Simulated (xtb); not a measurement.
xtb input (GFN2-xTB):

```bash
xtb mol.xyz --gfn 2 --ohess tight --chrg -1 --uhf 0
```
mol.xyz:
```
5

C     -0.23370389     0.99712772     0.02763884
C     -0.19938424    -0.49722120    -0.01824381
O      0.83582821     1.64067459    -0.01544891
O     -1.26279946    -1.16972551    -0.01602128
H      0.83136758    -0.98071218     0.02446392
```

Output:

```
           -------------------------------------------------
          |                Calculation Setup                |
           -------------------------------------------------

           -------------------------------------------------
          |                 G F N 2 - x T B                 |
           -------------------------------------------------

        Reference                      10.1021/acs.jctc.8b01176
      * Hamiltonian:
        H0-scaling (s, p, d)           1.850000    2.230000    2.230000
        zeta-weighting                 0.500000
      * Dispersion:
        s8                             2.700000
        a1                             0.520000
        a2                             5.000000
        s9                             5.000000
      * Repulsion:
        kExp                           1.500000    1.000000
        rExp                           1.000000
      * Coulomb:
        alpha                          2.000000
        third order                    shell-resolved
        anisotropic                    true
        a3                             3.000000
        a5                             4.000000
        cn-shift                       1.200000
        cn-exp                         4.000000
        max-rad                        5.000000

          ...................................................
          :                      SETUP                      :
          :.................................................:
          :  # basis functions                  17          :
          :  # atomic orbitals                  17          :
          :  # shells                            9          :
          :  # electrons                        22          :
          :  max. iterations                   250          :
          :  Hamiltonian                  GFN2-xTB          :
          :  restarted?                      false          :
          :  GBSA solvation                  false          :
          :  PC potential                    false          :
          :  electronic temp.          300.0000000     K    :
          :  accuracy                    1.0000000          :
          :  -> integral cutoff          0.2500000E+02      :
          :  -> integral neglect         0.1000000E-07      :
          :  -> SCF convergence          0.1000000E-05 Eh   :
          :  -> wf. convergence          0.1000000E-03 e    :
          :  Broyden damping             0.4000000          :
          :  net charge                         -1          :
          :  unpaired electrons                  0          :
          ...................................................

 iter      E             dE          RMSdq      gap      omega  full diag
   1    -13.0545961 -0.130546E+02  0.740E+00    0.16       0.0  T
   2    -13.0731063 -0.185102E-01  0.321E+00    0.13       1.0  T
   3    -13.0304133  0.426930E-01  0.517E+00    0.34       1.0  T
   4    -13.0694640 -0.390508E-01  0.277E+00    0.16       1.0  T
   5    -13.0495690  0.198950E-01  0.337E+00    0.15       1.0  T
   6    -13.0797772 -0.302082E-01  0.600E-01    0.13       1.0  T
[...]
   full:        1.209      -0.070       0.183       3.113
molecular quadrupole (traceless):
                xx          xy          yy          xz          yz          zz
 q only:       -0.384      -7.562      -6.281      -0.137       0.378       6.665
  q+dip:       -0.994      -9.174      -6.118      -0.076       0.322       7.111
   full:       -0.159      -9.664      -6.987      -0.057       0.255       7.146

           -------------------------------------------------
          |                Geometry Summary                 |
           -------------------------------------------------

      molecular mass/u    :       57.0282224
   center of mass at/Å    :       -0.2008673       0.2542254      -0.0300768
  moments of inertia/u·Å² :        0.5714333E+01   0.1117695E+03   0.1162498E+03
rotational constants/cm⁻¹ :        0.2950061E+01   0.1508250E+00   0.1450121E+00

 * 1 selected distances

     #   Z          #   Z                                           value/Å
     1   6 C        2   6 C                                       1.3301293 (max)

 * 1 distinct bonds (by element types)

   Z      Z             #   av. dist./Å        max./Å        min./Å
   6 C    6 C           1     1.3301293     1.3301293     1.3301293

           -------------------------------------------------
          |               Frequency Printout                |
           -------------------------------------------------
 projected vibrational frequencies (cm⁻¹)
eigval :       -0.00    -0.00    -0.00    -0.00    -0.00     0.00
eigval :      191.54   269.80   581.72   724.86   968.21  1273.07
eigval :     1438.82  2034.16  2314.77
 reduced masses (amu)
   1:  7.74   2: 15.29   3: 14.17   4: 15.27   5: 14.83   6: 14.34   7: 13.39   8: 12.83
   9: 12.58  10:  6.85  11: 11.80  12:  4.34  13: 13.27  14: 12.60  15:  1.78
 IR intensities (km·mol⁻¹)
   1:  5.17   2: 21.14   3: 18.16   4:  1.14   5:  8.64   6: 13.49   7: 12.04   8: 30.98
   9:  9.39  10:  4.91  11:  3.66  12: 15.49  13:936.13  14:305.81  15:367.01
 Raman intensities (Ä⁴*amu⁻¹)
   1:  0.00   2:  0.00   3:  0.00   4:  0.00   5:  0.00   6:  0.00   7:  0.00   8:  0.00
   9:  0.00  10:  0.00  11:  0.00  12:  0.00  13:  0.00  14:  0.00  15:  0.00
 output can be read by thermo (or use thermo option).
 writing <g98.out> molden fake output.
 recommended (thermochemical) frequency scaling factor: 1.0
           -------------------------------------------------
          |             Thermodynamic Functions             |
           -------------------------------------------------

c1  symmetry found (for desy threshold:  0.10E+00) used in thermo

          ...................................................
          :                      SETUP                      :
          :.................................................:
          :  # frequencies                           9      :
          :  # imaginary freq.                       0      :
Note: The following floating-point exceptions are signalling: IEEE_DENORMAL
normal termination of xtb
          :  linear?                             false      :
          :  only rotor calc.                    false      :
          :  symmetry                               c1      :
          :  rotational number                       1      :
          :  scaling factor                  1.0000000      :
          :  rotor cutoff                   50.0000000 cm⁻¹ :
          :  imag. cutoff                  -20.0000000 cm⁻¹ :
          :.................................................:

    mode    ω/cm⁻¹     T·S(HO)/kcal·mol⁻¹    T·S(FR)/kcal·mol⁻¹   T·S(vib)
   ------------------------------------------------------------------------
       1    191.54    -0.65978 ( 99.54%)    -0.65835 (  0.46%)    -0.65977
       2    269.80    -0.47630 ( 99.88%)    -0.55695 (  0.12%)    -0.47639
   ------------------------------------------------------------------------

   temp. (K)  partition function   enthalpy   heat capacity  entropy
                                   cal/mol     cal/K/mol   cal/K/mol   J/K/mol
 298.15  VIB   2.53                  858.381      6.111      4.725
         ROT  0.208E+05              888.752      2.981     22.741
         INT  0.527E+05             1747.134      9.092     27.466
         TR   0.417E+27             1481.254      4.968     38.027
         TOT                        3228.3875    14.0597    65.4924   274.0203

       T/K    H(0)-H(T)+PV         H(T)/Eh          T*S/Eh         G(T)/Eh
   ------------------------------------------------------------------------
    298.15    0.514476E-02    0.274639E-01    0.311176E-01   -0.365370E-02
   ------------------------------------------------------------------------

         :::::::::::::::::::::::::::::::::::::::::::::::::::::
         ::                  THERMODYNAMIC                  ::
         :::::::::::::::::::::::::::::::::::::::::::::::::::::
         :: total free energy         -13.055313332496 Eh   ::
         ::.................................................::
         :: total energy              -13.051659628668 Eh   ::
         :: zero point energy           0.022319093230 Eh   ::
         :: G(RRHO) w/o ZPVE           -0.025972797057 Eh   ::
         :: G(RRHO) contrib.           -0.003653703828 Eh   ::
         :::::::::::::::::::::::::::::::::::::::::::::::::::::

optimized geometry written to: xtbopt.xyz

           -------------------------------------------------
          | TOTAL ENERGY              -13.051659628668 Eh   |
          | TOTAL ENTHALPY            -13.024195772486 Eh   |
          | TOTAL FREE ENERGY         -13.055313332496 Eh   |
          | GRADIENT NORM               0.000229006753 Eh/α |
          | HOMO-LUMO GAP               1.723119498243 eV   |
           -------------------------------------------------

------------------------------------------------------------------------
------------------------------------------------------------------------
 total:
 SCF:
 ANC optimizer:
 analytical hessian:
```

It need not be the lowest isomer of its formula. Whether it binds its extra electron was not tested at this geometry.
